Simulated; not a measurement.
In DFT-r²SCAN with PAW potentials, CsPbBr$_{3}$ in the cubic perovskite structure (Pm-3m) relaxes to a = 5.934 Å. Cs has 12 nearest neighbours from 4.20 Å (cuboctahedral); Pb has 6 nearest neighbours from 2.97 Å (octahedral). Its formation energy from the elements is -1.48 eV/atom, with no fitted shifts.

It is gapped at this level: 2.03 eV (direct). The valence maximum lies at R and the conduction minimum at R. HSE06 on the same cell gives 2.22 eV. Gap from r²SCAN with spin–orbit coupling: 0.75 eV. The hole mass is 0.17 mₑ (isotropic).

An equation-of-state fit gives a bulk modulus of 21.0 GPa. The relaxed-ion elastic constants in GPa are C11 = 49.5, C12 = 6.8, C44 = 4.8. The elastic constants imply a Debye temperature near 136 K. Without the LO–TO term the highest mode at Γ lies at 90 cm⁻¹. Bader charges are Cs +0.90, Pb +1.19, Br -0.70 e.

Measured, for comparison: a (Å) 5.874 [high temperature; as given in Roberto L. Moreira, Anderson Dias, Journal of Physics and Chemistry of Solids (2007), arXiv:cond-mat/0703451] against 5.934. The calculation is for a static lattice.

This is a known high-temperature phase of the composition, computed here at zero pressure and temperature. The r²SCAN relaxation kept the symmetry of its start; its stability against distortions is not shown here. The references are the lowest solids computed at this level, not always the standard phases. Scalar-relativistic: spin–orbit coupling is off unless named, which matters more the heavier the elements.

Potentials: the later of the program's two PAW sets.
